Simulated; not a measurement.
# B₂H+ (quintet): trial inputs and their diagnosis

2 inputs are run for B₂H+ (quintet) as typed; the log has to tell whether the result can be used and what must change.

The runs use an electronic-structure code, Gaussian basis; the settings change from run to run.

16 further runs of the same task are left out: 9 that didn't finish, 7 set aside as unsound or not needed.

### 1 The geometry

The geometry is a PBE0/def2-TZVP stationary point (not a proven minimum) of the parent state, kept for this charge and spin.

3 atoms, charge 1, spin multiplicity 5.

Atoms are counted from 1 here; the program's logs count them from 0.

Bond lengths: B1–B2 1.520 Å, B1–H3 1.178 Å. Angles: B2–B1–H3 180.0°.

### 2 Try 1

The input, in.yaml:

```yaml
crystal:
  periodic: [false, false, false]
  atoms:
    - {symbol: B, position_ang: [0.000000, 0.000000, 0.114060]}
    - {symbol: B, position_ang: [0.000000, 0.000000, -1.406367]}
    - {symbol: H, position_ang: [0.000000, 0.000000, 1.292307]}
basis:
  gaussian: {orbitals: 6-31G}
total_charge: 1
magnetization: {spin_polarized: false, initial_magnetization: 4}
hamiltonian: {xc: r2scan}
correlation: {method: fic_mrcisd_q, electrons: outside_noble_gas, active_space: {window: {electrons: 6, orbitals: 6}}}
scf: {lower_state_search: off}
```

Launch:

```bash
dft run in.yaml --threads 1 --pin off --events-out ev --progress --plain --max-ram 2393MiB
```

Output:

```text
Error: invalid value for `correlation.active_space`: it starts from restricted Hartree–Fock orbitals; set hamiltonian.xc: hf without magnetization.spin_polarized
```

It took 0.03 s on 1 thread of Intel Xeon Platinum 8259CL at 2.50GHz, shared host.

What is wrong: The run was refused. An active space is asked on a functional's orbitals. Fix: start from Hartree-Fock.

### 3 Try 2

The input, in.yaml:

```yaml
crystal:
  periodic: [false, false, false]
  atoms:
    - {symbol: B, position_ang: [0.000000, 0.000000, 0.114060]}
    - {symbol: B, position_ang: [0.000000, 0.000000, -1.406367]}
    - {symbol: H, position_ang: [0.000000, 0.000000, 1.292307]}
basis:
  gaussian: {orbitals: def2-TZVPP}
total_charge: 1
magnetization: {spin_polarized: false, initial_magnetization: 4}
correlation: {method: fci, electrons: all}
scf: {lower_state_search: off}
```

Launched as before.

Output:

```text
Functional definition: HF
  name "HF"
  cite "Fock, Z. Phys. 61, 126 (1930) doi:10.1007/BF01340294"
  parent pbe
  exchange = exact_x
  correlation = 0
these checks for a lower state are left out or cut short: stability, starts, cluster_reference, orbital_swaps, neighbouring_geometries, increment
879 factors; integrals over basis functions are off by at most 2.4e-7 eV
mean field evaluation 1: about -1340.8034 eV, gradient 1.2e1 eV
mean field evaluation 2: about -1340.8088 eV, gradient 1.2e1 eV
mean field evaluation 4: about -1341.8124 eV, gradient 1.8e0 eV
mean field evaluation 8: about -1341.8416 eV, gradient 2.7e-1 eV
mean field evaluation 16: about -1342.3548 eV, gradient 1.4e-1 eV
mean field -1342.35541272 eV, -49.3306515363 hartree, gradient 7.7e-6 eV, S^2 6.000000; 0 other end points of the search recorded, 0 dependent functions left out
reference -1342.35541272 eV, -49.3306515363 hartree; 7, 3 occupied and 69, 73 virtual orbitals, 879 factors
Error: with its determinants' occupation strings, the run needs 143.47 GiB of memory, and 2.33 GiB are given
refused for memory
```

Run time: 1.4 s. Hardware: 1 thread of Intel Xeon Platinum 8259CL at 2.50GHz, shared host.

Diagnosis: The run was refused for memory. The method is too large for the memory allowed. Cure: freeze cores, shrink the basis or take a lower level.

### 4 How the runs ended

```tsv
try	level	ended	cause	time
1	MRCISD+Q(6,6)/6-31G	refused	an active space is asked on a functional's orbitals	0.03 s
2	FCI/def2-TZVPP	out of memory	the method is too large for the memory allowed	1.4 s
```

1 refused, 1 out of memory.
